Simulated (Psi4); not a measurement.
# C2H5F (SMILES CCF): TPSSh/aug-cc-pVDZ, part 2 of 2

Psi4 1.11. Earlier steps stand in the parts before.

### Step 3. The distorted shape at the same level

Contents of input.json:

```json
{
  "schema_name": "qcschema_input",
  "schema_version": 1,
  "molecule": {
    "schema_name": "qcschema_molecule",
    "schema_version": 2,
    "symbols": ["C", "C", "F", "H", "H", "H", "H", "H"],
    "geometry": [-1.24123448, 0.66351497, 0.34632066, 0.28963265, -1.53990569, 1.28192406, 2.71774175, -0.76001572, 1.87907752, -3.15401526, 0.04085021, -0.12233142, 0.03514891, 1.88689154, -2.1928382, -1.37086969, 2.13013141, 1.79082731, 0.45139321, -3.01842741, -0.15483471, -0.53183129, -2.36552704, 2.9908034],
    "molecular_charge": 0,
    "molecular_multiplicity": 1,
    "fix_symmetry": "c1",
    "fix_com": true,
    "fix_orientation": true
  },
  "driver": "gradient",
  "model": {
    "method": "tpssh",
    "basis": "aug-cc-pVDZ"
  },
  "keywords": {
    "puream": true,
    "e_convergence": 1e-09,
    "d_convergence": 1e-08,
    "scf_type": "pk",
    "dft_radial_points": 99,
    "dft_spherical_points": 590
  }
}
```

Started as:

```
$ psi4 --qcschema input.json -n 1 --memory 1600MB
```

stdout:

```text
Psi4 1.11 release

gradient() will perform analytic gradient computation.

   => Loading Basis Set <=

    Name: AUG-CC-PVDZ
    Role: ORBITAL
    Keyword: BASIS

         ---------------------------------------------------------
                                   SCF
                              RKS Reference
                        1 Threads,   1525 MiB Core
         ---------------------------------------------------------

  ==> Geometry <==

    Molecular point group: c1
    Full point group: C1

    Geometry (in Bohr), charge = 0, multiplicity = 1:

       Center              X                  Y                   Z               Mass
    ------------   -----------------  -----------------  -----------------  -----------------
         C           -1.241234480000     0.663514970000     0.346320660000    12.000000000000
         C            0.289632650000    -1.539905690000     1.281924060000    12.000000000000
         F            2.717741750000    -0.760015720000     1.879077520000    18.998403162730
         H           -3.154015260000     0.040850210000    -0.122331420000     1.007825032230
         H            0.035148910000     1.886891540000    -2.192838200000     1.007825032230
         H           -1.370869690000     2.130131410000     1.790827310000     1.007825032230
         H            0.451393210000    -3.018427410000    -0.154834710000     1.007825032230
         H           -0.531831290000    -2.365527040000     2.990803400000     1.007825032230

  Running in c1 symmetry.

  Rotational constants: A =      0.78060  B =      0.20376  C =      0.18929 [cm^-1]
  Rotational constants: A =  23401.84692  B =   6108.48663  C =   5674.66261 [MHz]
  Nuclear repulsion =   77.849467966818921

  Charge       = 0
  Multiplicity = 1
  Electrons    = 26
  Nalpha       = 13
  Nbeta        = 13

  ==> Algorithm <==

  SCF Algorithm Type is PK.
  DIIS enabled.
  MOM disabled.
  Fractional occupation disabled.
  Guess Type is SAD.
  Energy threshold   = 1.00e-09
  Density threshold  = 1.00e-08
  Integral threshold = 1.00e-12

  ==> Primary Basis <==

  Basis Set: AUG-CC-PVDZ
    Blend: AUG-CC-PVDZ
    Number of shells: 52
    Number of basis functions: 114
    Number of Cartesian functions: 120
    Spherical Harmonics?: true
    Max angular momentum: 2

  ==> DFT Potential <==

   => LibXC <=

    Version 7.1.2

   => Composite Functional: TPSSH <=

    TPSSh Hyb-GGA Exchange-Correlation Functional

    Deriv               =              1
    GGA                 =           TRUE
    Meta                =           TRUE

    Exchange Hybrid     =           TRUE
    MP2 Hybrid          =          FALSE

   => Exchange Functionals <=

    0.9000   Tao, Perdew, Staroverov & Scuseria

   => Exact (HF) Exchange <=

    0.1000               HF

   => Correlation Functionals <=

    1.0000   Tao, Perdew, Staroverov & Scuseria

   => LibXC Density Thresholds  <==

    XC_HYB_MGGA_XC_TPSSH:  1.00E-15

   => Molecular Quadrature <=

    Radial Scheme          =       TREUTLER
    Pruning Scheme         =           NONE
    Nuclear Scheme         =       TREUTLER

    Blocking Scheme        =         OCTREE
    BS radius alpha        =              1
    Pruning alpha          =              1
    Radial Points          =             99
    Spherical Points       =            590
    Total Points           =         448147
    Total Blocks           =           3202
    Max Points             =            256
    Max Functions          =            114
    Weights Tolerance      =       1.00E-15

  ==> Integral Setup <==

  Using in-core PK algorithm.
   Calculation information:
      Number of atoms:                   8
      Number of AO shells:              52
      Number of primitives:            110
      Number of atomic orbitals:       120
      Number of basis functions:       114

      Integral cutoff                 1.00e-12
      Number of threads:                 1

  Performing in-core PK
  Using 42974580 doubles for integral storage.
  We computed 949916 shell quartets total.
  Whereas there are 950131 unique shell quartets.

  ==> DiskJK: Disk-Based J/K Matrices <==

    J tasked:                  Yes
    K tasked:                  Yes
    wK tasked:                  No
    Memory [MiB]:             1029
    Schwarz Cutoff:          1E-12

  Cached 3.2% of DFT collocation blocks in 0.111 [GiB].

  Minimum eigenvalue in the overlap matrix is 1.6181974127E-04.
  Reciprocal condition number of the overlap matrix is 1.4812501577E-05.
    Using symmetric orthogonalization.

  ==> Pre-Iterations <==

  SCF Guess: Superposition of Atomic Densities via on-the-fly atomic UHF (no occupation information).

   -------------------------
    Irrep   Nso     Nmo
   -------------------------
     A        114     114
   -------------------------
    Total     114     114
   -------------------------

  ==> Iterations <==

                        Total Energy        Delta E     RMS |[F,P]|

   @RKS iter SAD:  -178.38311008984621   -1.78383e+02   0.00000e+00
   @RKS iter   1:  -178.63727634186137   -2.54166e-01   7.08034e-03 DIIS/ADIIS
   @RKS iter   2:  -178.21103944258653    4.26237e-01   9.49185e-03 DIIS/ADIIS
   @RKS iter   3:  -179.01452801170200   -8.03489e-01   5.86798e-04 DIIS/ADIIS
   @RKS iter   4:  -179.01532308146130   -7.95070e-04   5.73224e-04 DIIS/ADIIS
   @RKS iter   5:  -179.01669439778721   -1.37132e-03   1.22735e-04 DIIS/ADIIS
   @RKS iter   6:  -179.01676741778971   -7.30200e-05   1.62454e-05 DIIS
   @RKS iter   7:  -179.01676889467183   -1.47688e-06   6.85697e-06 DIIS
   @RKS iter   8:  -179.01676919989407   -3.05222e-07   1.48096e-06 DIIS
   @RKS iter   9:  -179.01676921450775   -1.46137e-08   2.87100e-07 DIIS
   @RKS iter  10:  -179.01676921507678   -5.69031e-10   4.28059e-08 DIIS
   @RKS iter  11:  -179.01676921509244   -1.56604e-11   6.55807e-09 DIIS
  Energy and wave function converged.

  ==> Post-Iterations <==

   Electrons on quadrature grid:
      Ntotal   =   25.9999999419 ; deviation = -5.813e-08

    Orbital Energies [Eh]
    ---------------------

    Doubly Occupied:

       1A    -24.606007     2A    -10.206096     3A    -10.168435
       4A     -1.170373     5A     -0.748103     6A     -0.607588
       7A     -0.483156     8A     -0.476506     9A     -0.435594
      10A     -0.387436    11A     -0.338807    12A     -0.324002
      13A     -0.299088

    Virtual:

      14A     -0.036125    15A     -0.001434    16A      0.015784
      17A      0.023945    18A      0.033842    19A      0.051703
      20A      0.062426    21A      0.074240    22A      0.090029
      23A      0.095060    24A      0.105047    25A      0.113947
      26A      0.121857    27A      0.134788    28A      0.147017
      29A      0.160782    30A      0.182507    31A      0.201562
      32A      0.218713    33A      0.250265    34A      0.257804
      35A      0.272447    36A      0.282063    37A      0.295913
      38A      0.304494    39A      0.323640    40A      0.335124
      41A      0.362204    42A      0.367643    43A      0.370467
      44A      0.390878    45A      0.399551    46A      0.413124
      47A      0.418099    48A      0.450698    49A      0.469764
      50A      0.472173    51A      0.502320    52A      0.507273
      53A      0.536485    54A      0.549027    55A      0.580132
      56A      0.591868    57A      0.604194    58A      0.633926
      59A      0.639232    60A      0.662700    61A      0.698560
      62A      0.737403    63A      0.758132    64A      0.785042
      65A      0.867063    66A      0.886301    67A      0.972934
      68A      0.981399    69A      1.040041    70A      1.148528
      71A      1.158694    72A      1.214488    73A      1.250520
      74A      1.284392    75A      1.323397    76A      1.379694
      77A      1.398598    78A      1.414766    79A      1.474083
      80A      1.491389    81A      1.580544    82A      1.610466
      83A      1.643364    84A      1.666291    85A      1.698119
      86A      1.704790    87A      1.749936    88A      1.769579
      89A      1.810456    90A      1.838024    91A      1.878929
      92A      1.911426    93A      1.931400    94A      1.953593
      95A      2.000563    96A      2.074894    97A      2.106345
      98A      2.134837    99A      2.189078   100A      2.254137
     101A      2.305368   102A      2.401427   103A      2.441532
     104A      2.526709   105A      2.596148   106A      2.689269
     107A      2.716223   108A      2.777790   109A      3.262019
     110A      4.567497   111A      4.574481   112A      4.656673
     113A      4.675503   114A      4.686222

    Final Occupation by Irrep:
              A
    DOCC [    13 ]
    NA   [    13 ]
    NB   [    13 ]

  @RKS Final Energy:  -179.01676921509244

   => Energetics <=

    Nuclear Repulsion Energy =             77.8494679668189207
    One-Electron Energy =                -398.9371767823570281
    Two-Electron Energy =                 162.9280915207641840
    DFT Exchange-Correlation Energy =     -20.8571519203184970
    Empirical Dispersion Energy =           0.0000000000000000
    VV10 Nonlocal Energy =                  0.0000000000000000
    Total Energy =                       -179.0167692150924381

Computation Completed

Properties will be evaluated at   0.000000,   0.000000,   0.000000 [a0]

Properties computed using the SCF density matrix

 Multipole Moments:

 ------------------------------------------------------------------------------------
     Multipole            Electronic (a.u.)      Nuclear  (a.u.)        Total (a.u.)
 ------------------------------------------------------------------------------------

 L = 1.  Multiply by 2.5417464519 to convert [e a0] to [Debye]
 Dipole X            :        -14.9409314           14.1798907           -0.7610408
 Dipole Y            :         13.1546065          -13.4245671           -0.2699606
 Dipole Z            :        -28.9820792           28.9927924            0.0107132
 Magnitude           :                                                    0.8075745

 ------------------------------------------------------------------------------------

	total time  =        115 seconds =       1.92 minutes

         ------------------------------------------------------------
                                   SCF GRAD
         ------------------------------------------------------------

  ==> Geometry <==

    Molecular point group: c1
    Full point group: C1

    Geometry (in Bohr), charge = 0, multiplicity = 1:

       Center              X                  Y                   Z               Mass
    ------------   -----------------  -----------------  -----------------  -----------------
         C           -1.241234480000     0.663514970000     0.346320660000    12.000000000000
         C            0.289632650000    -1.539905690000     1.281924060000    12.000000000000
         F            2.717741750000    -0.760015720000     1.879077520000    18.998403162730
         H           -3.154015260000     0.040850210000    -0.122331420000     1.007825032230
         H            0.035148910000     1.886891540000    -2.192838200000     1.007825032230
         H           -1.370869690000     2.130131410000     1.790827310000     1.007825032230
         H            0.451393210000    -3.018427410000    -0.154834710000     1.007825032230
         H           -0.531831290000    -2.365527040000     2.990803400000     1.007825032230

  Nuclear repulsion =   77.849467966818921

  ==> Basis Set <==

  Basis Set: AUG-CC-PVDZ
    Blend: AUG-CC-PVDZ
    Number of shells: 52
    Number of basis functions: 114
    Number of Cartesian functions: 120
    Spherical Harmonics?: true
    Max angular momentum: 2

  ==> DirectJKGrad: Integral-Direct SCF Gradients <==

    Gradient:                    1
    J tasked:                  Yes
    K tasked:                  Yes
    wK tasked:                  No
    Integrals threads:           1
    Schwarz Cutoff:          1E-12

  ==> DFT Potential <==

   => LibXC <=

    Version 7.1.2

   => Composite Functional: TPSSH <=

    TPSSh Hyb-GGA Exchange-Correlation Functional

    Deriv               =              1
    GGA                 =           TRUE
    Meta                =           TRUE

    Exchange Hybrid     =           TRUE
    MP2 Hybrid          =          FALSE

   => Exchange Functionals <=

    0.9000   Tao, Perdew, Staroverov & Scuseria

   => Exact (HF) Exchange <=

    0.1000               HF

   => Correlation Functionals <=

    1.0000   Tao, Perdew, Staroverov & Scuseria

   => LibXC Density Thresholds  <==

    XC_HYB_MGGA_XC_TPSSH:  1.00E-15

   => Molecular Quadrature <=

    Radial Scheme          =       TREUTLER
    Pruning Scheme         =           NONE
    Nuclear Scheme         =       TREUTLER

    Blocking Scheme        =         OCTREE
    BS radius alpha        =              1
    Pruning alpha          =              1
    Radial Points          =             99
    Spherical Points       =            590
    Total Points           =         448147
    Total Blocks           =           3202
    Max Points             =            256
    Max Functions          =            114
    Weights Tolerance      =       1.00E-15

  -Total Gradient:
     Atom            X                  Y                   Z
    ------   -----------------  -----------------  -----------------
       1       -0.027310711805    -0.025006148518     0.053807150641
       2        0.003768646318    -0.000473080476     0.014687595554
       3       -0.013995560607    -0.002890363992    -0.005228687921
       4        0.001605918290    -0.001087147333     0.008947266535
       5        0.037154791678     0.034936230729    -0.073234813096
       6       -0.004309270039    -0.008467699631     0.003869732276
       7       -0.000575378051     0.003088915574     0.002071059295
       8        0.003651879398    -0.000113017322    -0.004920799252

	total time  =         21 seconds =       0.35 minutes

    Psi4 run time: 0:02:16.40
```

The result, in JSON:

```text
{
 "driver": "gradient",
 "model": {
  "method": "tpssh",
  "basis": "aug-cc-pVDZ"
 },
 "success": true,
 "return_result": [-0.02731071180510285, -0.02500614851781878, 0.05380715064092634, 0.0037686463180711463, -0.0004730804759299767, 0.014687595554290278, -0.013995560606797047, -0.002890363991547462, -0.005228687920538377, 0.001605918289588365, -0.0010871473334125165, 0.00894726653454703, 0.037154791678220694, 0.034936230728590235, -0.07323481309570234, -0.004309270039368058, -0.008467699630530873, 0.0038697322755588404, -0.0005753780506086662, 0.0030889155738228757, 0.0020710592947136286, 0.003651879397791588, -0.00011301732179776897, -0.004920799252320862],
 "properties": {
  "calcinfo_nbasis": 114,
  "calcinfo_nmo": 114,
  "calcinfo_nalpha": 13,
  "calcinfo_nbeta": 13,
  "calcinfo_natom": 8,
  "nuclear_repulsion_energy": 77.84946796681892,
  "return_energy": -179.01676921509244,
  "return_gradient": [-0.02731071180510285, -0.02500614851781878, 0.05380715064092634, 0.0037686463180711463, -0.0004730804759299767, 0.014687595554290278, -0.013995560606797047, -0.002890363991547462, -0.005228687920538377, 0.001605918289588365, -0.0010871473334125165, 0.00894726653454703, 0.037154791678220694, 0.034936230728590235, -0.07323481309570234, -0.004309270039368058, -0.008467699630530873, 0.0038697322755588404, -0.0005753780506086662, 0.0030889155738228757, 0.0020710592947136286, 0.003651879397791588, -0.00011301732179776897, -0.004920799252320862],
  "scf_one_electron_energy": -398.937176782357,
  "scf_two_electron_energy": 162.92809152076418,
  "scf_xc_energy": -20.857151920318497,
  "scf_dipole_moment": [-0.7610407649840756, -0.2699605629517823, 0.010713209146370417],
  "scf_total_energy": -179.01676921509244,
  "scf_total_gradient": [-0.02731071180510285, -0.02500614851781878, 0.05380715064092634, 0.0037686463180711463, -0.0004730804759299767, 0.014687595554290278, -0.013995560606797047, -0.002890363991547462, -0.005228687920538377, 0.001605918289588365, -0.0010871473334125165, 0.00894726653454703, 0.037154791678220694, 0.034936230728590235, -0.07323481309570234, -0.004309270039368058, -0.008467699630530873, 0.0038697322755588404, -0.0005753780506086662, 0.0030889155738228757, 0.0020710592947136286, 0.003651879397791588, -0.00011301732179776897, -0.004920799252320862],
  "scf_iterations": 11
 }
}
```

Wall time 2.3 min (1 thread of Intel Xeon Platinum 8259CL at 2.50GHz (Skylake/Cascade Lake), shared host); peak memory 0.69 GiB.

### Step 4. Results

The summary covers parts 1 to 2.

At TPSSh/aug-cc-pVDZ:

| quantity | value |
| --- | --- |
| first shape: total energy | -179.08914 Eh |
| first shape: dipole moment | 1.89 D |
| first shape: HOMO energy | -8.53 eV |
| first shape: LUMO energy | -0.16 eV |
| first shape: HOMO–LUMO gap | 8.37 eV |
| first shape: largest force on an atom | 0.871 eV/Å |
| distorted shape: total energy | -179.01677 Eh |
| distorted shape: dipole moment | 2.05 D |
| distorted shape: HOMO energy | -8.14 eV |
| distorted shape: LUMO energy | -0.98 eV |
| distorted shape: HOMO–LUMO gap | 7.16 eV |
| distorted shape: largest force on an atom | 4.589 eV/Å |
| energy change with the C1–H5 bond stretched from 1.092 to 1.637 Å | 1.969 eV |

In words: With the C1–H5 bond stretched from 1.092 to 1.637 Å the energy rises by 1.97 eV (190 kJ/mol). The first shape isn't relaxed at this level, so the change isn't measured from a minimum. The largest force (first shape) is 0.87 eV/Å: the shape isn't a stationary point for this species at this level. Experiment gives 1.96 D for the dipole moment (NIST CCCBDB), so the computed value is 0.07 D (4 %) too low.
